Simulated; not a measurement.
**MgNH (triplet): one geometry, many settings at distance N1–Mg2 = 1.655 Å**

What do other methods and options give for MgNH (triplet) at this geometry, and how long do they take?

The runs use an electronic-structure code, Gaussian basis; the settings change from run to run.

29 further runs of the same task are left out: 14 for a known fault of the program, 12 that didn't finish, 3 set aside as unsound or not needed. Runs told in other sessions of the task aren't counted.

### 1 What is computed

The geometry derives from a PBE0/def2-TZVP stationary point (not a proven minimum). One bond is set to the value named and the two fragments are kept rigid.

3 atoms, charge 0, spin multiplicity 3.

Atoms are counted from 1 here; the program's logs count them from 0.

Bond lengths: N1–Mg2 1.655 Å, N1–H3 1.011 Å. Angles: Mg2–N1–H3 180.0°.

### 2 MP2 on UHF/6-31G

in.yaml

```yaml
crystal:
  periodic: [false, false, false]
  atoms:
    - {symbol: N, position_ang: [0.000000, 0.000000, 0.214667]}
    - {symbol: Mg, position_ang: [0.000000, 0.000000, -1.440333]}
    - {symbol: H, position_ang: [0.000000, 0.000000, 1.225667]}
basis:
  gaussian: {orbitals: 6-31G}
magnetization: {spin_polarized: true, initial_magnetization: 2}
correlation: {method: mp2, electrons: outside_noble_gas}
output: {forces: true}
```

Command:

```console
> dft run in.yaml --threads 1 --pin off --events-out ev --progress --plain --max-ram 2393MiB
```

Log:

```text
Functional definition: HF
  name "HF"
  cite "Fock, Z. Phys. 61, 126 (1930) doi:10.1007/BF01340294"
  parent pbe
  exchange = exact_x
  correlation = 0
301 factors; integrals over basis functions are off by at most 2.5e-4 eV
mean field evaluation 1: about -6924.2699 eV, gradient 1.6e1 eV
mean field evaluation 2: about -6924.2972 eV, gradient 1.6e1 eV
mean field evaluation 4: about -6926.0253 eV, gradient 1.6e0 eV
mean field evaluation 8: about -6926.0967 eV, gradient 8.7e-4 eV
mean field evaluation 16: about -6926.0969 eV, gradient 1.0e-2 eV
mean field evaluation 32: about -6925.6022 eV, gradient 5.2e0 eV
mean field -6926.09667955 eV, -254.5293582966 hartree, gradient 4.9e-6 eV, S^2 2.004667; 3 other end points of the search recorded, 0 dependent functions left out
6 core orbitals not correlated: weight in the atoms' cores, before any rotation towards them, 0.999 or more for the frozen orbitals, at most 0.000 for the correlated occupied ones
reference -6926.09667955 eV, -254.5293582966 hartree; 5, 3 occupied and 13, 15 virtual orbitals, 301 factors
second order -2.41097899 eV of doubles, -0.00000000 eV of singles
the calculation of the forces begins
Total energy: -6928.50765854 eV, -254.6179601403 hartree
Atom 0 at     0.000000     0.000000     0.214667 Å, force    -0.000000     0.000000     7.145608 eV/Å
Atom 1 at     0.000000     0.000000    -1.440333 Å, force    -0.000000    -0.000000    -7.302754 eV/Å
Atom 2 at     0.000000     0.000000     1.225667 Å, force     0.000000    -0.000000     0.157147 eV/Å
Dipole moment:    -0.000000     0.000000     0.022213 e Å
```

Run time: 0.27 s. Hardware: 1 thread of Arm Neoverse V2, shared host.

From the report: ⟨S²⟩ of the determinant 2.005 (pure triplet: 2.00).

### 3 MP2 on ROHF/cc-pVDZ

in.yaml

```yaml
crystal:
  periodic: [false, false, false]
  atoms:
    - {symbol: N, position_ang: [0.000000, 0.000000, 0.214667]}
    - {symbol: Mg, position_ang: [0.000000, 0.000000, -1.440333]}
    - {symbol: H, position_ang: [0.000000, 0.000000, 1.225667]}
basis:
  gaussian: {orbitals: cc-pVDZ}
magnetization: {spin_polarized: false, initial_magnetization: 2}
correlation: {method: mp2, electrons: all}
scf: {lower_state_search: light}
```

Same command.

Log:

```text
Functional definition: HF
  name "HF"
  cite "Fock, Z. Phys. 61, 126 (1930) doi:10.1007/BF01340294"
  parent pbe
  exchange = exact_x
  correlation = 0
344 factors; integrals over basis functions are off by at most 1.4e-3 eV
mean field evaluation 1: about -6925.1865 eV, gradient 2.1e1 eV
mean field evaluation 2: about -6925.2564 eV, gradient 2.1e1 eV
mean field evaluation 4: about -6926.8771 eV, gradient 2.5e0 eV
mean field evaluation 8: about -6926.9272 eV, gradient 2.3e-1 eV
mean field evaluation 16: about -6926.8131 eV, gradient 4.2e0 eV
mean field -6926.92778785 eV, -254.5599009630 hartree, gradient 1.2e-6 eV, S^2 2.000000; 2 other end points of the search recorded, 0 dependent functions left out
mean field evaluation 32: about -6925.0876 eV, gradient 1.7e1 eV
reference -6926.92778785 eV, -254.5599009630 hartree; 11, 9 occupied and 26, 28 virtual orbitals, 344 factors
second order -4.24148771 eV of doubles, -0.06442740 eV of singles
Total energy: -6931.23370295 eV, -254.7181404246 hartree
```

Wall time 0.27 s (1 thread of Arm Neoverse V2, shared host).

### 4 CASSCF(10,7)/6-31G

in.yaml: that of step 3 with these lines changed.

```diff
@@ -7,5 +7,6 @@
 basis:
-  gaussian: {orbitals: cc-pVDZ}
+  gaussian: {orbitals: 6-31G}
 magnetization: {spin_polarized: false, initial_magnetization: 2}
-correlation: {method: mp2, electrons: all}
+correlation: {active_space: {window: {electrons: 10, orbitals: 7}}}
+accuracy: high
 scf: {lower_state_search: light}
```

Launched as before.

Log:

```text
Functional definition: HF
  name "HF"
  cite "Fock, Z. Phys. 61, 126 (1930) doi:10.1007/BF01340294"
  parent pbe
  exchange = exact_x
  correlation = 0
527 factors; integrals over basis functions are off by at most 3.6e-9 eV
mean field evaluation 1: about -6924.4390 eV, gradient 2.1e1 eV
mean field evaluation 2: about -6924.4661 eV, gradient 2.1e1 eV
mean field evaluation 4: about -6926.0198 eV, gradient 2.4e0 eV
mean field evaluation 8: about -6926.0604 eV, gradient 7.5e-4 eV
mean field evaluation 16: about -6926.0603 eV, gradient 1.5e-1 eV
mean field -6926.06039828 eV, -254.5280249845 hartree, gradient 7.3e-9 eV, S^2 2.000000; 2 other end points of the search recorded, 0 dependent functions left out
reference -6926.06039828 eV, -254.5280249845 hartree; 11, 9 occupied and 13, 15 virtual orbitals, 527 factors
state -6926.63215962 eV, -254.5490368262 hartree
Total energy: -6926.63215962 eV, -254.5490368262 hartree
```

Run time: 0.72 s. Hardware: 1 thread of Arm Neoverse V2, shared host.

From the report: 441 determinants; active occupations 2.00, 2.00, 2.00, 1.98, 1.00, 1.00, 0.02.

### 5 CCSD/6-31G

in.yaml: that of step 4 with these lines changed.

```diff
@@ -9,4 +9,4 @@
 magnetization: {spin_polarized: false, initial_magnetization: 2}
-correlation: {active_space: {window: {electrons: 10, orbitals: 7}}}
-accuracy: high
-scf: {lower_state_search: light}
+hamiltonian: {xc: {name: B3LYP}}
+correlation: {method: ccsd, electrons: outside_noble_gas}
+scf: {omitted_lower_state_checks: [cluster_reference]}
```

The command is unchanged.

Log, cut to the lines that bear on the results:

```text
Functional definition: B3LYP
  name "B3LYP"
  cite "Stephens, Devlin, Chabalowski & Frisch, J. Phys. Chem. 98, 11623 (1994) doi:10.1021/j100096a001"
  cite "Becke, Phys. Rev. A 38, 3098 (1988) doi:10.1103/PhysRevA.38.3098"
  cite "Lee, Yang & Parr, Phys. Rev. B 37, 785 (1988) doi:10.1103/PhysRevB.37.785"
  cite "Vosko, Wilk & Nusair, Can. J. Phys. 58, 1200 (1980) doi:10.1139/p80-159"
[...]
301 factors; integrals over basis functions are off by at most 2.5e-4 eV
[...]
mean field -6947.07975782 eV, -255.3004722001 hartree, gradient 6.5e-6 eV, S^2 2.000000; 1 other end points of the search recorded, 0 dependent functions left out
6 core orbitals not correlated: weight in the atoms' cores, before any rotation towards them, 0.999 or more for the frozen orbitals, at most 0.000 for the correlated occupied ones
reference -6925.84105653 eV, -254.5199643238 hartree; 5, 3 occupied and 13, 15 virtual orbitals, 301 factors
second order -2.59948953 eV of doubles, -0.13461494 eV of singles
cycle   1  -2.79566571 eV  change   -6.3e-2 eV  update   5.8e-2
[...]
cycle  12  -2.94254076 eV  change   -1.9e-6 eV  update   4.9e-6
Total energy: -6928.78359729 eV, -254.6281007023 hartree
Checks for a lower state left out: cluster_reference
```

It took 1.3 s on 1 thread of Arm Neoverse V2, shared host.

From the report: correlation -2.9425 eV; T1 0.017; largest double amplitude 0.05. The orbitals are Kohn-Sham ones, so correlation energy and T1 don't compare with those on Hartree-Fock orbitals.

### 6 MP2 on UHF/def2-mTZVP

in.yaml

```yaml
crystal:
  periodic: [false, false, false]
  atoms:
    - {symbol: N, position_ang: [0.000000, 0.000000, 0.214667]}
    - {symbol: Mg, position_ang: [0.000000, 0.000000, -1.440333]}
    - {symbol: H, position_ang: [0.000000, 0.000000, 1.225667]}
basis:
  gaussian: {orbitals: def2-mTZVP}
magnetization: {spin_polarized: true, initial_magnetization: 2}
correlation: {method: mp2, electrons: all}
```

Same command.

Log:

```text
Functional definition: HF
  name "HF"
  cite "Fock, Z. Phys. 61, 126 (1930) doi:10.1007/BF01340294"
  parent pbe
  exchange = exact_x
  correlation = 0
336 factors; integrals over basis functions are off by at most 1.2e-3 eV
mean field evaluation 1: about -6924.9754 eV, gradient 1.9e1 eV
mean field evaluation 2: about -6924.9817 eV, gradient 1.9e1 eV
mean field evaluation 4: about -6926.9609 eV, gradient 1.7e0 eV
mean field evaluation 8: about -6927.0127 eV, gradient 1.0e-3 eV
mean field evaluation 16: about -6927.0127 eV, gradient 1.5e-5 eV
mean field evaluation 32: about -6927.0114 eV, gradient 5.1e-1 eV
mean field -6927.01267031 eV, -254.5630203359 hartree, gradient 3.6e-6 eV, S^2 2.006300; 4 other end points of the search recorded, 0 dependent functions left out
reference -6927.01267031 eV, -254.5630203359 hartree; 11, 9 occupied and 25, 27 virtual orbitals, 336 factors
second order -6.54478250 eV of doubles, -0.00000000 eV of singles
Total energy: -6933.55745281 eV, -254.8035366566 hartree
```

It took 0.24 s on 1 thread of Arm Neoverse V2, shared host.

From the report: ⟨S²⟩ of the determinant 2.006 (pure triplet: 2.00).

### 7 MP2 on ROHF/6-31G

in.yaml

```yaml
crystal:
  periodic: [false, false, false]
  atoms:
    - {symbol: N, position_ang: [0.000000, 0.000000, 0.214667]}
    - {symbol: Mg, position_ang: [0.000000, 0.000000, -1.440333]}
    - {symbol: H, position_ang: [0.000000, 0.000000, 1.225667]}
basis:
  gaussian: {orbitals: 6-31G}
magnetization: {spin_polarized: false, initial_magnetization: 2}
correlation: {method: mp2, electrons: outside_noble_gas}
accuracy: high
```

The command is unchanged.

Log:

```text
Functional definition: HF
  name "HF"
  cite "Fock, Z. Phys. 61, 126 (1930) doi:10.1007/BF01340294"
  parent pbe
  exchange = exact_x
  correlation = 0
527 factors; integrals over basis functions are off by at most 3.6e-9 eV
mean field evaluation 1: about -6924.4390 eV, gradient 2.1e1 eV
mean field evaluation 2: about -6924.4661 eV, gradient 2.1e1 eV
mean field evaluation 4: about -6926.0198 eV, gradient 2.4e0 eV
mean field evaluation 8: about -6926.0604 eV, gradient 7.5e-4 eV
mean field evaluation 16: about -6926.0603 eV, gradient 1.5e-1 eV
mean field -6926.06039828 eV, -254.5280249845 hartree, gradient 7.3e-9 eV, S^2 2.000000; 2 other end points of the search recorded, 0 dependent functions left out
mean field evaluation 32: about -6926.0962 eV, gradient 1.6e-1 eV
6 core orbitals not correlated: weight in the atoms' cores, before any rotation towards them, 0.999 or more for the frozen orbitals, at most 0.000 for the correlated occupied ones
reference -6926.06039828 eV, -254.5280249845 hartree; 5, 3 occupied and 13, 15 virtual orbitals, 527 factors
second order -2.41951752 eV of doubles, -0.01808750 eV of singles
Total energy: -6928.49800330 eV, -254.6176053167 hartree
```

It took 0.27 s on 1 thread of Arm Neoverse V2, shared host.

### 8 BCCD(T) on ROHF/STO-3G

in.yaml: that of step 7 with these lines changed.

```diff
@@ -7,5 +7,5 @@
 basis:
-  gaussian: {orbitals: 6-31G}
+  gaussian: {orbitals: STO-3G}
 magnetization: {spin_polarized: false, initial_magnetization: 2}
-correlation: {method: mp2, electrons: outside_noble_gas}
-accuracy: high
+correlation: {method: bccd_t, electrons: outside_noble_gas, diis_vectors: 12}
+scf: {lower_state_search: off}
```

Same command.

Log, cut to the lines that bear on the results:

```text
Functional definition: HF
  name "HF"
  cite "Fock, Z. Phys. 61, 126 (1930) doi:10.1007/BF01340294"
  parent pbe
[...]
162 factors; integrals over basis functions are off by at most 2.1e-4 eV
[...]
mean field -6837.88018722 eV, -251.2874619988 hartree, gradient 8.5e-7 eV, S^2 2.000000; 0 other end points of the search recorded, 0 dependent functions left out
6 core orbitals not correlated: weight in the atoms' cores, before any rotation towards them, 1.000 or more for the frozen orbitals, at most 0.000 for the correlated occupied ones
reference -6837.88018722 eV, -251.2874619988 hartree; 5, 3 occupied and 4, 6 virtual orbitals, 162 factors
second order -0.77239986 eV of doubles, -0.03597727 eV of singles
cycle   1  -0.99573795 eV  change   -1.9e-1 eV  update   4.5e-2
[...]
cycle  10  -1.11374365 eV  change   -7.0e-6 eV  update   3.4e-6
perturbative correction -0.03369440 eV, -0.0012382464 hartree
Total energy: -6839.02762528 eV, -251.3296295695 hartree
Checks for a lower state left out: stability, starts, cluster_reference, orbital_swaps, neighbouring_geometries, increment
```

Run time: 0.3 s. Hardware: 1 thread of Arm Neoverse V2, shared host.

From the report: correlation -1.1474 eV; largest double amplitude 0.05.

### 9 CISD/6-31G*

in.yaml: that of step 8 with these lines changed.

```diff
@@ -7,5 +7,5 @@
 basis:
-  gaussian: {orbitals: STO-3G}
+  gaussian: {orbitals: "6-31G*"}
 magnetization: {spin_polarized: false, initial_magnetization: 2}
-correlation: {method: bccd_t, electrons: outside_noble_gas, diis_vectors: 12}
+correlation: {active_space: {ras: {orbitals: [3, 2, 25], electrons: 8, max_holes: 2, max_particles: 2}, fixed_orbitals: true}}
 scf: {lower_state_search: off}
```

The command is unchanged.

Log:

```text
Functional definition: HF
  name "HF"
  cite "Fock, Z. Phys. 61, 126 (1930) doi:10.1007/BF01340294"
  parent pbe
  exchange = exact_x
  correlation = 0
these checks for a lower state are left out or cut short: stability, starts, cluster_reference, orbital_swaps, neighbouring_geometries, increment
306 factors; integrals over basis functions are off by at most 6.1e-4 eV
mean field evaluation 1: about -6924.6803 eV, gradient 2.2e1 eV
mean field evaluation 2: about -6924.7087 eV, gradient 2.2e1 eV
mean field evaluation 4: about -6926.3105 eV, gradient 2.5e0 eV
mean field evaluation 8: about -6926.3548 eV, gradient 9.0e-4 eV
mean field -6926.35475640 eV, -254.5388424457 hartree, gradient 1.7e-6 eV, S^2 2.000000; 0 other end points of the search recorded, 0 dependent functions left out
reference -6926.35475640 eV, -254.5388424457 hartree; 11, 9 occupied and 25, 27 virtual orbitals, 306 factors
state -6930.66930565 eV, -254.6973992064 hartree
Total energy: -6930.66930565 eV, -254.6973992064 hartree
Checks for a lower state left out: stability, starts, cluster_reference, orbital_swaps, neighbouring_geometries, increment
```

Run time: 0.75 s. Hardware: 1 thread of Arm Neoverse V2, shared host.

From the report: 13,756 determinants.

### 10 CISDT/6-31G

in.yaml

```yaml
crystal:
  periodic: [false, false, false]
  atoms:
    - {symbol: N, position_ang: [0.000000, 0.000000, 0.214667]}
    - {symbol: Mg, position_ang: [0.000000, 0.000000, -1.440333]}
    - {symbol: H, position_ang: [0.000000, 0.000000, 1.225667]}
basis:
  gaussian: {orbitals: 6-31G}
magnetization: {spin_polarized: false, initial_magnetization: 2}
hamiltonian: {pseudopotentials: {relativity: scalar}}
correlation: {active_space: {ras: {orbitals: [3, 2, 13], electrons: 8, max_holes: 3, max_particles: 3}, fixed_orbitals: true}}
```

Launched as before.

Log:

```text
Functional definition: HF
  name "HF"
  cite "Fock, Z. Phys. 61, 126 (1930) doi:10.1007/BF01340294"
  parent pbe
  exchange = exact_x
  correlation = 0
301 factors; integrals over basis functions are off by at most 2.5e-4 eV
mean field evaluation 1: about -6932.8330 eV, gradient 2.1e1 eV
mean field evaluation 2: about -6932.8600 eV, gradient 2.1e1 eV
mean field evaluation 4: about -6934.4112 eV, gradient 2.4e0 eV
mean field evaluation 8: about -6934.4520 eV, gradient 7.5e-4 eV
mean field evaluation 16: about -6934.4520 eV, gradient 2.1e-4 eV
mean field -6934.45200365 eV, -254.8364107937 hartree, gradient 2.2e-6 eV, S^2 2.000000; 2 other end points of the search recorded, 0 dependent functions left out
reference -6934.45200365 eV, -254.8364107937 hartree; 11, 9 occupied and 13, 15 virtual orbitals, 301 factors
state -6937.19970319 eV, -254.9373868895 hartree
Total energy: -6937.19970319 eV, -254.9373868895 hartree
Relativity: scalar
```

Wall time 1.1 s (1 thread of Arm Neoverse V2, shared host).

From the report: 46,020 determinants.

### 11 All runs side by side


```tsv
level	correlated	functions	energy (eV)	from FCI (meV)	time
MP2 on UHF/6-31G	outside noble gas	24	-6928.5077	404.9	0.27 s
MP2 on ROHF/cc-pVDZ	all	37	-6931.2337		0.27 s
CASSCF(10,7)/6-31G		24	-6926.6322	2280.4	0.72 s
CCSD/6-31G (on B3LYP orbitals)	outside noble gas	24	-6928.7836	129.0	1.3 s
MP2 on UHF/def2-mTZVP	all	36	-6933.5575		0.24 s
MP2 on ROHF/6-31G	outside noble gas	24	-6928.4980	414.6	0.27 s
BCCD(T) on ROHF/STO-3G	outside noble gas	15	-6839.0276		0.3 s
CISD/6-31G*	outside noble gas	36	-6930.6693		0.75 s
CISDT/6-31G (relativity set)	outside noble gas	24	-6937.1997		1.1 s
```

### 12 What came out

```
quantity                                  value
    runs                                      9
quickest          MP2 on UHF/def2-mTZVP, 0.24 s
 slowest  CCSD/6-31G (on B3LYP orbitals), 1.3 s
```

In words: Total energies in different bases, with other cores or another treatment of relativity can't be set against each other. CCSD/6-31G (on B3LYP orbitals) took 5 times as long as MP2 on UHF/def2-mTZVP; the jobs differ in more than the method. Among the correlated runs with a miss given, it spans +129 to +415 meV. Hartree-Fock, CASSCF and CASCI lack dynamic correlation by design. Cores frozen from Kohn-Sham orbitals shift the total energy.
